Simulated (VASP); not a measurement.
## Lattice constant a of rock-salt oxides and chalcogenides of divalent metals: measurement against PBE-D3(BJ)

Computed values from VASP (plane waves, PAW); cells keep the symmetry of their structure type. Static lattice, each level at its own minimum.

Here x stands for PBE-D3(BJ) a and y for measured a.

| solid | PBE-D3(BJ) a (Å) | measured a (Å) | cut-off (eV) | basis of the measured value |
|---|---|---|---|---|
| SrO | 5.162 | 5.160 | 520 | 300 K, as measured |
| MgSe | 5.421 | 5.460 | 520 | room temperature, as measured |
| BaO | 5.573 | 5.540 | 520 | 300 K, as measured |
| CaS | 5.641 | ? | 520 | room temperature, as measured |
| SnTe | 6.306 | 6.316 | 520 | room temperature, as measured |
| SrTe | 6.625 | 6.659 | 520 | room temperature presumed (not given), as measured |

Using a straight line, estimate the missing y at x = 5.641 from the other rows, showing the fit.

With u = x - 5.8, the rows have u = -0.6380, -0.3790, -0.2270, 0.5060, 0.8250. Means: u 0.017400, y 5.8270. About the means, the sum of products is 1.5636 and the sum of squares of u is 1.5374; the slope is their ratio. Least squares gives y = 5.8093 + 1.01708·u. Residuals (row less fit): -0.0004, 0.0362, -0.0384, -0.0079, 0.0106; standard error 0.0314 (degrees of freedom: 3). The slope is 1.02 with a standard error of 0.025. Before the fit, PBE-D3(BJ) less measured has mean -0.0096, mean absolute 0.0236 and median absolute 0.0330 Å over these 5 rows. At the withheld row, u = -0.1590, so y = 5.8093 + 1.01708 × (-0.1590) = 5.6476 Å. The measured value is 5.689 Å, 0.0414 Å above the prediction (2.8 % of the range of y in the table). The row lies between fitted rows. From the scatter of the fitted rows alone, a prediction at this place has a standard error of 0.0347 Å, so the miss is 1.2 times that.

Plain PBE-D3(BJ) misses this row by -0.048 Å. These measured values aren't marked as zero-point corrected, so thermal and zero-point effects can be part of a miss beside the level's own error; see the basis column. SnTe stands in this structure, which distorts at low temperature. The rows are a random draw of 6 from the 6 solids that have both values on this basis (room or unstated temperature), of 10 computed in this series. Not drawn: V to Ni and open 4f shells, rows kept for tests, unfit runs, cells that left their space group, values derived or compiled from fits, values whose temperature is given only as extrapolated, encyclopaedia, home-page and unnamed sources, sources from 2025 on, soft halide and hydride lattices. Measured values as quoted by these papers, many of them computational: SrO Juan A. Santana et al., The Journal of Chemical Physics (2016), arXiv:1608.06321; MgSe M J Lucero et al., Journal of Physics Condensed Matter (2012), arXiv:1111.4515; BaO Juan A. Santana et al., The Journal of Chemical Physics (2016), arXiv:1608.06321; CaS M J Lucero et al., Journal of Physics Condensed Matter (2012), arXiv:1111.4515; SnTe Ayanesh Maiti et al., Applied Physics Letters (2022), arXiv:2109.01420; SrTe S. C. Rakesh Roshan et al., ACS Applied Energy Materials (2021), arXiv:2110.13857.
